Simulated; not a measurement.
**C₂HSi+ (singlet): correlated methods under varied settings**

What do other methods and options give for C₂HSi+ (singlet) at this geometry, and how long do they take?

The runs use an electronic-structure code, Gaussian basis; the settings change from run to run.

23 further runs of the same task are left out: 8 that didn't finish, 15 set aside as unsound or not needed. Runs told in other sessions of the task aren't counted.

## Step 1: The geometry

The geometry is a PBE0/def2-TZVP stationary point (not a proven minimum) of the parent state, kept for this charge and spin.

4 atoms, charge 1, spin multiplicity 1.

Atoms are counted from 1 here; the program's logs count them from 0.

Bond lengths: C1–C2 1.303 Å, C1–Si3 1.845 Å, C2–Si3 1.882 Å, C2–H4 1.081 Å. Angles: C2–C1–Si3 71.1°, C1–C2–Si3 68.0°, C1–C2–H4 148.1°, Si3–C2–H4 143.9°, C1–Si3–C2 40.9°.

## Step 2: MRCISD+Q(2,2)/STO-3G

The input, in.yaml:

```yaml
crystal:
  periodic: [false, false, false]
  atoms:
    - {symbol: C, position_ang: [0.000000, -0.816970, 0.768839]}
    - {symbol: C, position_ang: [0.000000, 0.461908, 1.020060]}
    - {symbol: Si, position_ang: [0.000000, 0.106896, -0.828106]}
    - {symbol: H, position_ang: [0.000000, 1.252374, 1.757882]}
basis:
  gaussian: {orbitals: STO-3G, fitting: {mean_field: def2-universal-jkfit}}
total_charge: 1
correlation: {method: fic_mrcisd_q, electrons: outside_noble_gas, active_space: {window: {electrons: 2, orbitals: 2}}}
```

The run is started by

```sh
$ dft run in.yaml --threads 1 --pin off --events-out ev --progress --plain --max-ram 2393MiB
```

The program printed:

```text
Functional definition: HF
  name "HF"
  cite "Fock, Z. Phys. 61, 126 (1930) doi:10.1007/BF01340294"
  parent pbe
  exchange = exact_x
  correlation = 0
296 factors; integrals over basis functions are off by at most 7.5e-3 eV
mean field evaluation 1: about -9811.5902 eV, gradient 1.5e1 eV
mean field evaluation 2: about -9812.6566 eV, gradient 7.0e0 eV
mean field evaluation 4: about -9812.8487 eV, gradient 1.3e0 eV
mean field evaluation 8: about -9812.8628 eV, gradient 1.0e-6 eV
mean field -9812.86279574 eV, -360.6160563463 hartree, gradient 1.0e-6 eV, S^2 0.000000; 1 other end points of the search recorded, 0 dependent functions left out; unrestricted orbitals would lower it
reference -9812.86279574 eV, -360.6160563463 hartree; 13, 13 occupied and 7, 7 virtual orbitals, 296 factors
state -9813.74397451 eV, -360.6484390687 hartree
contracted CI cycle   1: correlation 0.00000000 eV, 0.0000000000 hartree, residual 1.44e1 eV
contracted CI cycle   2: correlation -3.96657720 eV, -0.1457690234 hartree, residual 3.51e0 eV
contracted CI cycle   3: correlation -4.30174795 eV, -0.1580863213 hartree, residual 1.02e0 eV
contracted CI cycle   4: correlation -4.33051498 eV, -0.1591434901 hartree, residual 3.68e-1 eV
contracted CI cycle   5: correlation -4.33515414 eV, -0.1593139760 hartree, residual 1.61e-1 eV
contracted CI cycle   6: correlation -4.33613408 eV, -0.1593499883 hartree, residual 7.53e-2 eV
contracted CI cycle   7: correlation -4.33633544 eV, -0.1593573882 hartree, residual 3.64e-2 eV
contracted CI cycle   8: correlation -4.33637558 eV, -0.1593588632 hartree, residual 1.51e-2 eV
contracted CI cycle   9: correlation -4.33638327 eV, -0.1593591457 hartree, residual 6.97e-3 eV
contracted CI cycle  10: correlation -4.33638475 eV, -0.1593592003 hartree, residual 2.89e-3 eV
contracted CI cycle  11: correlation -4.33638500 eV, -0.1593592095 hartree, residual 1.21e-3 eV
state -9813.74397451 eV, -360.6484390687 hartree; corrected -9818.59697802 eV, -360.8267836581 hartree
Total energy: -9818.59697802 eV, -360.8267836581 hartree
```

Run time: 0.45 s. Hardware: 1 thread of Arm Neoverse V1, shared host.

From the report: 4 determinants; active occupations 1.90, 0.10.

## Step 3: HF/cc-pVDZ

The input, in.yaml:

```yaml
crystal:
  periodic: [false, false, false]
  atoms:
    - {symbol: C, position_ang: [0.000000, -0.816970, 0.768839]}
    - {symbol: C, position_ang: [0.000000, 0.461908, 1.020060]}
    - {symbol: Si, position_ang: [0.000000, 0.106896, -0.828106]}
    - {symbol: H, position_ang: [0.000000, 1.252374, 1.757882]}
basis:
  gaussian: {orbitals: cc-pVDZ}
total_charge: 1
magnetization: {spin_polarized: false}
hamiltonian: {xc: hf, pseudopotentials: {relativity: none}}
accuracy: high
output: {forces: true, orbitals: {seedname: orbitals}}
```

The command is unchanged.

The program printed:

```text
Functional definition: HF
  name "HF"
  cite "Fock, Z. Phys. 61, 126 (1930) doi:10.1007/BF01340294"
  parent pbe
  exchange = exact_x
  correlation = 0
1111 factors; integrals over basis functions are off by at most 3.5e-9 eV
mean field evaluation 1: about -9924.5284 eV, gradient 3.0e1 eV
mean field evaluation 2: about -9924.5384 eV, gradient 3.0e1 eV
mean field evaluation 4: about -9927.3018 eV, gradient 2.1e0 eV
mean field evaluation 8: about -9927.3291 eV, gradient 9.4e-4 eV
mean field evaluation 16: about -9922.2827 eV, gradient 6.1e0 eV
mean field -9927.32909905 eV, -364.8226154046 hartree, gradient 7.5e-8 eV, S^2 0.000000; 0 other end points of the search recorded, 0 dependent functions left out
the calculation of the forces begins
reference -9927.32909905 eV, -364.8226154046 hartree; 13, 13 occupied and 38, 38 virtual orbitals, 1111 factors
Total energy: -9927.32909905 eV, -364.8226154046 hartree
Atom 0 at     0.000000    -0.816970     0.768839 Å, force    -0.000000     4.758657     0.364575 eV/Å
Atom 1 at     0.000000     0.461908     1.020060 Å, force    -0.000000    -4.827128     3.485654 eV/Å
Atom 2 at     0.000000     0.106896    -0.828106 Å, force     0.000000    -0.593534    -3.404375 eV/Å
Atom 3 at     0.000000     1.252374     1.757882 Å, force     0.000000     0.662005    -0.445853 eV/Å
Dipole moment:    -0.000000     0.294997     0.114799 e Å
```

It took 1.3 s on 1 thread of Arm Neoverse V1, shared host.

## Step 4: HF/cc-pVDZ

in.yaml, as its differences from that of step 3:

```diff
@@ -10,5 +10,4 @@
 total_charge: 1
-magnetization: {spin_polarized: false}
-hamiltonian: {xc: hf, pseudopotentials: {relativity: none}}
-accuracy: high
+magnetization: {spin_polarized: true, initial_magnetization: 0}
+hamiltonian: {xc: hf}
 output: {forces: true, orbitals: {seedname: orbitals}}
```

The command is unchanged.

The program printed:

```text
Functional definition: HF
  name "HF"
  cite "Fock, Z. Phys. 61, 126 (1930) doi:10.1007/BF01340294"
  parent pbe
  exchange = exact_x
  correlation = 0
493 factors; integrals over basis functions are off by at most 1.1e-3 eV
mean field evaluation 1: about -9924.5353 eV, gradient 2.1e1 eV
mean field evaluation 2: about -9924.5412 eV, gradient 2.1e1 eV
mean field evaluation 4: about -9927.3019 eV, gradient 1.5e0 eV
mean field evaluation 8: about -9927.3290 eV, gradient 1.4e-3 eV
mean field evaluation 16: about -9927.3854 eV, gradient 2.7e-2 eV
mean field evaluation 32: about -9927.3242 eV, gradient 1.0e-1 eV
mean field evaluation 64: about -9925.7592 eV, gradient 6.9e0 eV
mean field evaluation 96: about -9927.3255 eV, gradient 1.2e-1 eV
mean field evaluation 128: about -9918.7259 eV, gradient 2.5e1 eV
mean field -9927.38553457 eV, -364.8246893719 hartree, gradient 2.2e-5 eV, S^2 0.395108; 3 other end points of the search recorded, 0 dependent functions left out
the calculation of the forces begins
reference -9927.38553457 eV, -364.8246893719 hartree; 13, 13 occupied and 38, 38 virtual orbitals, 493 factors
Total energy: -9927.38553457 eV, -364.8246893719 hartree
Atom 0 at     0.000000    -0.816970     0.768839 Å, force     0.000000     3.616410    -0.324817 eV/Å
Atom 1 at     0.000000     0.461908     1.020060 Å, force    -0.000000    -3.484119     3.675457 eV/Å
Atom 2 at     0.000000     0.106896    -0.828106 Å, force    -0.000000    -0.801448    -2.880524 eV/Å
Atom 3 at     0.000000     1.252374     1.757882 Å, force     0.000000     0.669157    -0.470115 eV/Å
Dipole moment:    -0.000000     0.280075     0.045315 e Å
```

Wall time 1.5 s (1 thread of Arm Neoverse V1, shared host).

From the report: ⟨S²⟩ of the determinant 0.395 (pure singlet: 0.00).

## Step 5: BCCD/cc-pVDZ

in.yaml, as its differences from that of step 4:

```diff
@@ -8,6 +8,6 @@
 basis:
-  gaussian: {orbitals: cc-pVDZ}
+  gaussian: {orbitals: cc-pVDZ, point_charges: [{charge: 0.50, position_ang: [2.876, 0.824, 0.983]}]}
 total_charge: 1
-magnetization: {spin_polarized: true, initial_magnetization: 0}
-hamiltonian: {xc: hf}
-output: {forces: true, orbitals: {seedname: orbitals}}
+magnetization: {spin_polarized: false}
+hamiltonian: {xc: {name: r2SCAN}}
+correlation: {method: bccd, electrons: all}
```

The command is unchanged.

The program printed:

```text
Functional definition: r2SCAN
  name "r2SCAN"
  cite "Furness, Kaplan, Ning, Perdew & Sun, J. Phys. Chem. Lett. 11, 8208 (2020) doi:10.1021/acs.jpclett.0c02405"
  cite "Furness, Kaplan, Ning, Perdew & Sun, J. Phys. Chem. Lett. 11, 9248 (2020) doi:10.1021/acs.jpclett.0c03077"
  parent r2scan
  parameter k0 = 0.174
  parameter k1 = 0.065
  parameter a1 = 4.9479
  exchange = r2scan_x(k0 = k0, k1 = k1, a1 = a1)
  correlation = r2scan_c
493 factors; integrals over basis functions are off by at most 1.1e-3 eV
mean field evaluation 1: about -9913.7496 eV, gradient 9.1e1 eV
mean field evaluation 2: about -9913.7456 eV, gradient 9.1e1 eV
mean field evaluation 4: about -9947.9072 eV, gradient 3.0e1 eV
mean field evaluation 8: about -9950.8578 eV, gradient 4.2e-1 eV
mean field evaluation 16: about -9950.8568 eV, gradient 1.1e-4 eV
mean field evaluation 32: about -9907.6437 eV, gradient 5.1e1 eV
mean field -9950.85684686 eV, -365.6872441891 hartree, gradient 9.8e-6 eV, S^2 0.000000; 1 other end points of the search recorded, 0 dependent functions left out
reference -9924.78763380 eV, -364.7292182794 hartree; 13, 13 occupied and 38, 38 virtual orbitals, 493 factors
second order -9.35741665 eV of doubles, -0.33604606 eV of singles
cycle   1  -9.32223618 eV  change    3.7e-1 eV  update   1.1e-1
cycle   2  -9.70191584 eV  change   -3.8e-1 eV  update   4.2e-2
cycle   3  -9.81801996 eV  change   -1.2e-1 eV  update   2.0e-2
cycle   4  -9.83709062 eV  change   -1.9e-2 eV  update   9.1e-3
cycle   5  -9.83825956 eV  change   -1.2e-3 eV  update   3.5e-3
cycle   6  -9.83870603 eV  change   -4.5e-4 eV  update   1.9e-3
cycle   7  -9.83752900 eV  change    1.2e-3 eV  update   1.2e-3
cycle   8  -9.83733508 eV  change    1.9e-4 eV  update   6.1e-4
cycle   9  -9.83728153 eV  change    5.4e-5 eV  update   2.2e-4
cycle  10  -9.83713476 eV  change    1.5e-4 eV  update   9.1e-5
cycle  11  -9.83719740 eV  change   -6.3e-5 eV  update   4.1e-5
cycle  12  -9.83716801 eV  change    2.9e-5 eV  update   1.7e-5
WARN: the results are in doubt because among natural orbitals full CI differs from the method by -0.086 eV
Total energy: -9934.62480181 eV, -365.0907275360 hartree
In doubt: among natural orbitals full CI differs from the method by -0.086 eV
```

It took 6.5 s on 1 thread of Arm Neoverse V1, shared host.

From the report: correlation -9.8372 eV; largest double amplitude 0.10. The program marks this result as in doubt; its last lines say why.

## Step 6: BCCD(T) on RHF/STO-3G

in.yaml, as its differences from that of step 5:

```diff
@@ -8,6 +8,5 @@
 basis:
-  gaussian: {orbitals: cc-pVDZ, point_charges: [{charge: 0.50, position_ang: [2.876, 0.824, 0.983]}]}
+  gaussian: {orbitals: STO-3G}
 total_charge: 1
 magnetization: {spin_polarized: false}
-hamiltonian: {xc: {name: r2SCAN}}
-correlation: {method: bccd, electrons: all}
+correlation: {method: bccd_t, electrons: outside_noble_gas}
```

Same command.

The program printed:

```text
Functional definition: HF
  name "HF"
  cite "Fock, Z. Phys. 61, 126 (1930) doi:10.1007/BF01340294"
  parent pbe
  exchange = exact_x
  correlation = 0
242 factors; integrals over basis functions are off by at most 4.7e-5 eV
mean field evaluation 1: about -9811.5577 eV, gradient 1.6e1 eV
mean field evaluation 2: about -9811.5808 eV, gradient 1.5e1 eV
mean field evaluation 4: about -9812.8040 eV, gradient 2.7e0 eV
mean field evaluation 8: about -9812.8500 eV, gradient 2.3e-4 eV
mean field evaluation 16: about -9812.7879 eV, gradient 2.7e0 eV
mean field evaluation 32: about -9805.7368 eV, gradient 2.6e-1 eV
mean field -9812.84915130 eV, -360.6155549221 hartree, gradient 2.9e-6 eV, S^2 0.000000; 1 other end points of the search recorded, 0 dependent functions left out; unrestricted orbitals would lower it
7 core orbitals not correlated: weight in the atoms' cores, before any rotation towards them, 1.000 or more for the frozen orbitals, at most 0.000 for the correlated occupied ones
reference -9812.84915130 eV, -360.6155549221 hartree; 6, 6 occupied and 7, 7 virtual orbitals, 242 factors
second order -4.94699530 eV of doubles, -0.00000000 eV of singles
cycle   1  -5.05123582 eV  change   -1.0e-1 eV  update   1.1e-1
cycle   2  -5.39019942 eV  change   -3.4e-1 eV  update   4.7e-2
cycle   3  -5.52296900 eV  change   -1.3e-1 eV  update   3.2e-2
cycle   4  -5.54681681 eV  change   -2.4e-2 eV  update   1.6e-2
cycle   5  -5.55228899 eV  change   -5.5e-3 eV  update   9.9e-3
cycle   6  -5.54777565 eV  change    4.5e-3 eV  update   4.0e-3
cycle   7  -5.54449057 eV  change    3.3e-3 eV  update   1.8e-3
cycle   8  -5.54378759 eV  change    7.0e-4 eV  update   8.1e-4
cycle   9  -5.54358213 eV  change    2.1e-4 eV  update   2.7e-4
cycle  10  -5.54362825 eV  change   -4.6e-5 eV  update   9.4e-5
cycle  11  -5.54369658 eV  change   -6.8e-5 eV  update   3.6e-5
cycle  12  -5.54368084 eV  change    1.6e-5 eV  update   1.3e-5
cycle  13  -5.54369524 eV  change   -1.4e-5 eV  update   4.6e-6
perturbative correction -0.24921297 eV, -0.0091584078 hartree
Total energy: -9818.64205951 eV, -360.8284403722 hartree
```

It took 0.27 s on 1 thread of Arm Neoverse V1, shared host.

From the report: correlation -5.7929 eV; largest double amplitude 0.14.

[end of part 1 of 2]
